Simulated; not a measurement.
**SiHO (quartet): correlated methods under varied settings at angle O2–Si1–H3 = 139.4°**

Aim: run SiHO (quartet) at one geometry under a spread of methods and options, and see what each costs and gives.

The runs use an electronic-structure code, Gaussian basis; the settings change from run to run.

25 further runs of the same task are left out: 10 for a known fault of the program, 1 for a mislabelled method, 10 that didn't finish, 4 set aside as unsound or not needed.

## Step 1: The system

The geometry derives from a PBE0/def2-TZVP stationary point (not a proven minimum). One angle is set to the value named; bond lengths are kept.

3 atoms, charge 0, spin multiplicity 4.

Atoms are counted from 1 here; the program's logs count them from 0.

Bond lengths: Si1–O2 1.728 Å, Si1–H3 1.496 Å. Angles: O2–Si1–H3 139.4°.

## Step 2: CCSD on ROHF/6-31G*

Contents of in.yaml:

```yaml
crystal:
  periodic: [false, false, false]
  atoms:
    - {symbol: Si, position_ang: [0.000000, 0.037732, 0.587043]}
    - {symbol: O, position_ang: [0.000000, -0.136868, -1.132487]}
    - {symbol: H, position_ang: [0.000000, 1.121184, 1.618874]}
basis:
  gaussian: {orbitals: "6-31G*"}
magnetization: {spin_polarized: false, initial_magnetization: 3}
correlation: {method: ccsd, electrons: valence, diis_vectors: 1}
scf: {lower_state_search: full}
```

Launch:

```console
dft run in.yaml --threads 1 --pin off --events-out ev --progress --plain --max-ram 2393MiB
```

The program printed, cut to the lines that bear on the results:

```text
Functional definition: HF
  name "HF"
  cite "Fock, Z. Phys. 61, 126 (1930) doi:10.1007/BF01340294"
  parent pbe
[...]
324 factors; integrals over basis functions are off by at most 6.9e-4 eV
[...]
mean field -9911.15278946 eV, -364.2281469920 hartree, gradient 1.5e-6 eV, S^2 3.750000; 18 other end points of the search recorded, 0 dependent functions left out
[...]
determinant -9911.15278946 eV, -364.2281469920 hartree, with singles and doubles -9917.07170311 eV, -364.4456630567 hartree
determinant -9911.01181949 eV, -364.2229664412 hartree, with singles and doubles -9916.90709902 eV, -364.4396139678 hartree
determinant -9908.82255711 eV, -364.1425125327 hartree, with singles and doubles -9914.94389486 eV, -364.3674675456 hartree
determinant -9908.57212228 eV, -364.1333092225 hartree, with singles and doubles -9914.81047898 eV, -364.3625646026 hartree
determinant -9908.28201214 eV, -364.1226478714 hartree, with singles and doubles -9914.51341514 eV, -364.3516477079 hartree
determinant -9911.15278946 eV, -364.2281469920 hartree, with singles and doubles -9917.07392880 eV, -364.4457448492 hartree
determinant -9911.01181949 eV, -364.2229664412 hartree, with singles and doubles -9916.90778755 eV, -364.4396392708 hartree
6 core orbitals not correlated: weight in the atoms' cores, before any rotation towards them, 1.000 or more for the frozen orbitals, at most 0.000 for the correlated occupied ones
reference -9911.15278946 eV, -364.2281469920 hartree; 7, 4 occupied and 23, 26 virtual orbitals, 324 factors
second order -5.13825673 eV of doubles, -0.10249770 eV of singles
cycle   1  -5.92114279 eV  change   -3.5e-6 eV  update   4.0e-6
Total energy: -9917.07393225 eV, -364.4457449762 hartree
```

Wall time 2.6 s (1 thread of Arm Neoverse V2, shared host).

From the report: correlation -5.9211 eV; T1 0.023; largest double amplitude 0.04.

## Step 3: CCSD on UHF/def2-SVP

Contents of in.yaml:

```yaml
crystal:
  periodic: [false, false, false]
  atoms:
    - {symbol: Si, position_ang: [0.000000, 0.037732, 0.587043]}
    - {symbol: O, position_ang: [0.000000, -0.136868, -1.132487]}
    - {symbol: H, position_ang: [0.000000, 1.121184, 1.618874]}
basis:
  gaussian: {orbitals: def2-SVP}
magnetization: {spin_polarized: true, initial_magnetization: 3}
correlation: {method: ccsd, electrons: outside_noble_gas, diis_vectors: 2}
```

Same command.

The program printed, cut to the lines that bear on the results:

```text
Functional definition: HF
  name "HF"
  cite "Fock, Z. Phys. 61, 126 (1930) doi:10.1007/BF01340294"
  parent pbe
[...]
347 factors; integrals over basis functions are off by at most 9.2e-4 eV
[...]
mean field -9907.51907524 eV, -364.0946104574 hartree, gradient 1.4e-6 eV, S^2 3.760470; 10 other end points of the search recorded, 0 dependent functions left out
determinant -9907.51907524 eV, -364.0946104574 hartree, with singles and doubles -9913.67171575 eV, -364.3207158259 hartree
determinant -9907.37505607 eV, -364.0893178504 hartree, with singles and doubles -9913.50749129 eV, -364.3146806882 hartree
determinant -9905.31378341 eV, -364.0135674775 hartree, with singles and doubles -9911.61985691 eV, -364.2453114041 hartree
determinant -9904.99170317 eV, -364.0017312470 hartree, with singles and doubles -9911.36181607 eV, -364.2358285782 hartree
determinant -9904.69521823 eV, -363.9908356263 hartree, with singles and doubles -9911.06051803 eV, -364.2247560793 hartree
determinant -9907.51907524 eV, -364.0946104574 hartree, with singles and doubles -9913.67377362 eV, -364.3207914512 hartree
determinant -9907.37505607 eV, -364.0893178504 hartree, with singles and doubles -9913.50825695 eV, -364.3147088258 hartree
6 core orbitals not correlated: weight in the atoms' cores, before any rotation towards them, 1.000 or more for the frozen orbitals, at most 0.000 for the correlated occupied ones
reference -9907.51907524 eV, -364.0946104574 hartree; 7, 4 occupied and 24, 27 virtual orbitals, 347 factors
second order -5.43198630 eV of doubles, -0.00000000 eV of singles
cycle   1  -6.15470203 eV  change   -3.6e-6 eV  update   3.1e-6
Total energy: -9913.67377727 eV, -364.3207915852 hartree
```

It took 1.9 s on 1 thread of Arm Neoverse V2, shared host.

From the report: ⟨S²⟩ of the determinant 3.760 (pure quartet: 3.75); correlation -6.1547 eV; T1 0.019; largest double amplitude 0.04.

## Step 4: NEVPT4(SD)(7,5)/cc-pVDZ

Contents of in.yaml:

```yaml
crystal:
  periodic: [false, false, false]
  atoms:
    - {symbol: Si, position_ang: [0.000000, 0.037732, 0.587043]}
    - {symbol: O, position_ang: [0.000000, -0.136868, -1.132487]}
    - {symbol: H, position_ang: [0.000000, 1.121184, 1.618874]}
basis:
  gaussian: {orbitals: cc-pVDZ}
magnetization: {spin_polarized: false, initial_magnetization: 3}
hamiltonian: {pseudopotentials: {relativity: none}}
correlation: {method: fic_nevpt4_sd, electrons: outside_noble_gas, active_space: {window: {electrons: 7, orbitals: 5}, states: [{multiplicity: 4, weights: [0.5, 1, 0.5, 1]}], root: 0}}
accuracy: high
scf: {lower_state_search: light}
```

The command is unchanged.

The program printed, cut to the lines that bear on the results:

```text
Functional definition: HF
  name "HF"
  cite "Fock, Z. Phys. 61, 126 (1930) doi:10.1007/BF01340294"
  parent pbe
[...]
712 factors; integrals over basis functions are off by at most 3.4e-9 eV
[...]
mean field -9911.68593968 eV, -364.2477399011 hartree, gradient 2.4e-8 eV, S^2 3.750000; 11 other end points of the search recorded, 0 dependent functions left out
reference -9911.68593968 eV, -364.2477399011 hartree; 13, 10 occupied and 24, 27 virtual orbitals, 712 factors
state -9911.16408469 eV, -364.2285620840 hartree
state -9911.09186646 eV, -364.2259081131 hartree
state -9908.85209718 eV, -364.1435981103 hartree
state -9905.28834363 eV, -364.0126325827 hartree
state -9911.16408469 eV, -364.2285620840 hartree; corrected -9918.13490424 eV, -364.4847349774 hartree
state -9911.09186646 eV, -364.2259081131 hartree; corrected -9917.96812356 eV, -364.4786059004 hartree
state -9908.85209718 eV, -364.1435981103 hartree; corrected -9916.05631646 eV, -364.4083482855 hartree
state -9905.28834363 eV, -364.0126325827 hartree; corrected -9912.85938534 eV, -364.2908632339 hartree
Total energy: -9918.13490424 eV, -364.4847349774 hartree
```

It took 2.6 s on 1 thread of Arm Neoverse V2, shared host.

From the report: 4 determinants; active occupations (of the averaged states) 1.83, 1.50, 1.34, 1.33, 1.00.

## Step 5: CCSD(T) on ROHF/cc-pVDZ

Contents of in.yaml:

```yaml
crystal:
  periodic: [false, false, false]
  atoms:
    - {symbol: Si, position_ang: [0.000000, 0.037732, 0.587043]}
    - {symbol: O, position_ang: [0.000000, -0.136868, -1.132487]}
    - {symbol: H, position_ang: [0.000000, 1.121184, 1.618874]}
basis:
  gaussian: {orbitals: cc-pVDZ}
magnetization: {spin_polarized: false, initial_magnetization: 3}
hamiltonian: {pseudopotentials: {relativity: none}}
correlation: {method: ccsd_t, electrons: outside_noble_gas}
output: {forces: true}
```

Same command.

The program printed, cut to the lines that bear on the results:

```text
Functional definition: HF
  name "HF"
  cite "Fock, Z. Phys. 61, 126 (1930) doi:10.1007/BF01340294"
  parent pbe
[...]
356 factors; integrals over basis functions are off by at most 1.4e-3 eV
[...]
mean field -9911.68586596 eV, -364.2477371922 hartree, gradient 3.6e-7 eV, S^2 3.750000; 13 other end points of the search recorded, 0 dependent functions left out
[...]
determinant -9911.68586596 eV, -364.2477371922 hartree, with singles and doubles -9918.05298376 eV, -364.4817244555 hartree
determinant -9911.55653367 eV, -364.2429843179 hartree, with singles and doubles -9917.89768412 eV, -364.4760172988 hartree
determinant -9909.42971804 eV, -364.1648252853 hartree, with singles and doubles -9915.98600876 eV, -364.4057645251 hartree
determinant -9909.10544433 eV, -364.1529084464 hartree, with singles and doubles -9915.78487413 eV, -364.3983729637 hartree
[...]
6 core orbitals not correlated: weight in the atoms' cores, before any rotation towards them, 1.000 or more for the frozen orbitals, at most 0.000 for the correlated occupied ones
reference -9911.68586596 eV, -364.2477371922 hartree; 7, 4 occupied and 24, 27 virtual orbitals, 356 factors
second order -5.52916513 eV of doubles, -0.10689464 eV of singles
cycle   1  -6.36947512 eV  change   -4.1e-6 eV  update   3.9e-6
[...]
cycle   7  -6.36947233 eV  change   -3.0e-8 eV  update   5.7e-8
perturbative correction -0.14201606 eV, -0.0052189940 hartree
[...]
Total energy: -9918.19735435 eV, -364.4870299769 hartree
Atom 0 at     0.000000     0.037732     0.587043 Å, force    -0.000000    -1.243228     1.814368 eV/Å
Atom 1 at     0.000000    -0.136868    -1.132487 Å, force    -0.000000     0.529456    -1.424311 eV/Å
Atom 2 at     0.000000     1.121184     1.618874 Å, force     0.000000     0.713772    -0.390057 eV/Å
Dipole moment:    -0.000000     0.108557     0.173954 e Å
```

Run time: 4.1 s. Hardware: 1 thread of Arm Neoverse V2, shared host.

From the report: correlation -6.5115 eV; T1 0.025; largest double amplitude 0.04.

## Step 6: CCSD(T) on UHF/cc-pVDZ

Contents of in.yaml:

```yaml
crystal:
  periodic: [false, false, false]
  atoms:
    - {symbol: Si, position_ang: [0.000000, 0.037732, 0.587043]}
    - {symbol: O, position_ang: [0.000000, -0.136868, -1.132487]}
    - {symbol: H, position_ang: [0.000000, 1.121184, 1.618874]}
basis:
  gaussian: {orbitals: cc-pVDZ}
magnetization: {spin_polarized: true, initial_magnetization: 3}
correlation: {method: ccsd_t, electrons: outside_noble_gas, diis_vectors: 4}
output: {forces: true}
```

The command is unchanged.

The program printed, cut to the lines that bear on the results:

```text
Functional definition: HF
  name "HF"
  cite "Fock, Z. Phys. 61, 126 (1930) doi:10.1007/BF01340294"
  parent pbe
[...]
356 factors; integrals over basis functions are off by at most 1.4e-3 eV
[...]
mean field -9911.84956664 eV, -364.2537530812 hartree, gradient 2.1e-6 eV, S^2 3.761201; 10 other end points of the search recorded, 0 dependent functions left out
determinant -9911.84956664 eV, -364.2537530812 hartree, with singles and doubles -9918.05654360 eV, -364.4818552771 hartree
determinant -9911.71323954 eV, -364.2487431524 hartree, with singles and doubles -9917.90094786 eV, -364.4761372390 hartree
determinant -9909.61903620 eV, -364.1717825994 hartree, with singles and doubles -9915.99257895 eV, -364.4060059751 hartree
determinant -9909.36028059 eV, -364.1622735061 hartree, with singles and doubles -9915.79188248 eV, -364.3986305158 hartree
[...]
6 core orbitals not correlated: weight in the atoms' cores, before any rotation towards them, 1.000 or more for the frozen orbitals, at most 0.000 for the correlated occupied ones
reference -9911.84956664 eV, -364.2537530812 hartree; 7, 4 occupied and 24, 27 virtual orbitals, 356 factors
second order -5.47104598 eV of doubles, -0.00000000 eV of singles
cycle   1  -6.20911829 eV  change   -3.5e-6 eV  update   3.2e-6
[...]
cycle   7  -6.20911744 eV  change   -1.5e-7 eV  update   5.6e-8
perturbative correction -0.13914240 eV, -0.0051133887 hartree
[...]
Total energy: -9918.19782648 eV, -364.4870473270 hartree
Atom 0 at     0.000000     0.037732     0.587043 Å, force     0.000000    -1.244812     1.811706 eV/Å
Atom 1 at     0.000000    -0.136868    -1.132487 Å, force     0.000000     0.530069    -1.421978 eV/Å
Atom 2 at     0.000000     1.121184     1.618874 Å, force     0.000000     0.714744    -0.389728 eV/Å
Dipole moment:    -0.000000     0.108605     0.174148 e Å
```

Run time: 3.4 s. Hardware: 1 thread of Arm Neoverse V2, shared host.

From the report: ⟨S²⟩ of the determinant 3.761 (pure quartet: 3.75); correlation -6.3483 eV; T1 0.020; largest double amplitude 0.04.

## Step 7: The runs in one table


| level | correlated | functions | energy (eV) | from UCCSDT(Q) (meV) | time |
| --- | --- | --- | --- | --- | --- |
| CCSD on ROHF/6-31G* | valence | 36 | -9917.0739 |  | 2.6 s |
| CCSD on UHF/def2-SVP | outside noble gas | 37 | -9913.6738 |  | 1.9 s |
| NEVPT4(SD)(7,5)/cc-pVDZ (lowest root of an average) | outside noble gas | 37 | -9918.1349 |  | 2.6 s |
| CCSD(T) on ROHF/cc-pVDZ | outside noble gas | 37 | -9918.1974 |  | 4.1 s |
| CCSD(T) on UHF/cc-pVDZ | outside noble gas | 37 | -9918.1978 | 45.1 | 3.4 s |

## Step 8: Results

| quantity | value |
| --- | --- |
| runs | 5 |
| quickest | CCSD on UHF/def2-SVP, 1.9 s |
| slowest | CCSD(T) on ROHF/cc-pVDZ, 4.1 s |

Total energies in different bases, with other cores or another treatment of relativity can't be set against each other. CCSD(T) on ROHF/cc-pVDZ took 2 times as long as CCSD on UHF/def2-SVP; the jobs differ in more than the method.
